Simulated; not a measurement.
Cr (bcc (W type)): measured values beside static-lattice DFT from the program (plane waves, PAW), each functional on its own relaxed cell.

Basis and source of the measured values:
- a, V: static lattice; 0 K; corrected for temperature and zero-point phonon effects; as given in H. Levämäki, M. P. J. Punkkinen, K. Kokko et al., Physical Review B (2014), arXiv:1402.3671
- B₀: static lattice; 0 K; corrected for temperature and zero-point phonon effects; sources disagree; as given in H. Levämäki, M. P. J. Punkkinen, K. Kokko et al., Physical Review B (2014), arXiv:1402.3671
- C11, C12, C44: 0 K or low temperature; 4 K; as given in Baptiste Bienvenu, Chu Chun Fu, Emmanuel Clouet, Acta Materialia (2020), arXiv:2105.09651

```json
[
 {"quantity": "a (Å)", "measured": "(withheld)", "PBE": "2.866", "PBEsol": "2.814", "r²SCAN": "2.959"},
 {"quantity": "V (Å³/atom)", "measured": "(withheld)", "PBE": "11.77", "PBEsol": "11.14", "r²SCAN": "12.96"},
 {"quantity": "B₀ (GPa)", "measured": "(withheld)", "PBE": "181", "PBEsol": "282", "r²SCAN": "108"},
 {"quantity": "C11 (GPa)", "measured": "(withheld)", "PBE": "–", "PBEsol": "534", "r²SCAN": "–"},
 {"quantity": "C12 (GPa)", "measured": "(withheld)", "PBE": "–", "PBEsol": "156", "r²SCAN": "–"},
 {"quantity": "C44 (GPa)", "measured": "(withheld)", "PBE": "–", "PBEsol": "105", "r²SCAN": "–"}
]
```

Question: Complete the blanks.

Answer: 
- a (Å), measured: 2.877
- V (Å³/atom), measured: 11.91
- B₀ (GPa), measured: 194
- C11 (GPa), measured: 394
- C12 (GPa), measured: 88.0
- C44 (GPa), measured: 104

Errors where the measurement is reduced to the static lattice: a: PBE -0.4 %, PBEsol -2.2 %, r²SCAN 2.9 %; V: PBE -1.2 %, PBEsol -6.4 %, r²SCAN 8.8 %.

Where the basis is not the static lattice, differences also hold thermal and zero-point effects, which the calculations leave out.

Spin orders computed, not proven ground states: Cr, bcc (W type) with PBE antiferromagnetic; Cr, bcc (W type) with r²SCAN antiferromagnetic. Began spin-polarised and lost the moments: Cr, bcc (W type) with PBEsol. All cells were relaxed under the symmetry of their starts (and spin orders); stability against distortions was not tested throughout.

Potentials: the later of the program's two PAW sets.

The program is a plane-wave DFT code.
